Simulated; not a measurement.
MoSe2, first-principles data

MoSe₂:
```xyz
6
Lattice="3.2770 0.0000 0.0000 -1.6385 2.8379 0.0000 0.0000 0.0000 12.7354" Properties=species:S:1:pos:R:3 pbc="T T T"
Se     0.0000     1.8920     7.8775
Se     1.6385     0.9460     1.5098
Se     0.0000     1.8920    11.2255
Se     1.6385     0.9460     4.8578
Mo     0.0000     1.8920     3.1838
Mo     1.6385     0.9460     9.5515
```

Space group P6_3/mmc (No. 194); conventional cell a = b = 3.277 Å, c = 12.735 Å, α = β = 90.00°, γ = 120.00°.

Method: plane-wave PAW PBE+D3(BJ). Geometry: relaxed at this level of theory. Other levels are named where they apply.

**Cell and energy**

| Item | Value |
|---|---|
| Volume per atom | 19.74 Å³ |
| Density | 7.12 g/cm³ |
| Formation energy from the elements (no fitted shifts) | -0.68 eV/atom |

**Electronic structure**

| Quantity | Result |
|---|---|
| Band gap | 0.74 eV (indirect) |
| Valence-band maximum | at Γ |
| Conduction-band minimum | on the K–Γ line, 45 % of the way from K (6 equivalent valleys) |
| Smallest direct gap on the standard path | 1.46 eV |
| Electron effective mass | 0.47, 0.47, 0.67 mₑ (principal values) |
| Electron effective mass with spin–orbit coupling | 0.47, 0.47, 0.67 mₑ (principal values) |
| Hole effective mass | 0.75, 0.75, 1.6 mₑ (principal values) |
| Hole effective mass with spin–orbit coupling | 0.74, 0.74, 1.6 mₑ (principal values) |
| HSE06 gap on the PBE+D3(BJ) cell | 1.21 eV |
| Gap with spin–orbit coupling | 0.73 eV |

**Mechanics**

| Item | Result |
|---|---|
| Bulk modulus (Birch–Murnaghan fit) | 45.4 GPa |
| Pressure derivative B′ | 10.7 |
| Elastic constants (relaxed ions, GPa) | C11 = 185, C12 = 40.9, C13 = 13.0, C33 = 64.5, C44 = 22.1 |
| Mechanical stability | stable (all eigenvalues of C positive) |
| Hill bulk and shear moduli | 55.1 and 41.2 GPa |
| Young's modulus | 98.9 GPa |
| Poisson's ratio | 0.20 |
| Debye temperature from the elastic constants | 293 K |

**Dielectric response**

| Quantity | Result |
|---|---|
| Electronic dielectric constant ε∞ (DFPT) | 17.0 (xx = yy), 8.87 (zz) |
| Static dielectric constant ε0 (ions relaxed, cell fixed) | 17.6 (xx = yy), 9.01 (zz) |
| Born charges (a third of the trace) | Se +0.78, Mo -1.56 e |

**Phonons**

| Property | Result |
|---|---|
| Highest zone-centre frequency (without LO–TO term) | 350 cm⁻¹ |
| Zone-centre stability | no imaginary mode at Γ |
| Dynamical stability on the path | stable (no imaginary branch) |
| Zero-point energy | 37.8 meV/atom |
| Vibrational entropy at 300 K | 29.0 J/(K·mol of atoms) |

**Charges**

| Quantity | Value |
|---|---|
| Bader charges | Se -0.48, Mo +0.96 e |

Measured values beside these (the calculation is for a static lattice, so differences also hold thermal and zero-point effects unless the basis says static lattice):

| quantity | measured | PBE+D3(BJ) | basis and source |
|---|---|---|---|
| gap (eV) | 1.09 | 0.74 (0.73 with spin–orbit coupling); HSE06 1.21 | bulk 2H; room temperature; as given in Carlos M. O. Bastos, Rafael Besse, Juarez L. F. Da Silva et al., Physical Review Materials (2019), arXiv:1903.08112 |
| a (Å) | 3.289 | 3.277 | room temperature; 300 K; as given in arXiv:1605.07067 |
| c (Å) | 12.927 | 12.735 | room temperature; 300 K; as given in arXiv:1605.07067 |

Symmetry was held in the PBE+D3(BJ) relaxation. No spin polarisation was allowed. The references are the lowest solids computed at this level, not always the standard phases. Spin–orbit coupling is left out wherever it is not named.

Potentials: the later of the program's two PAW sets.
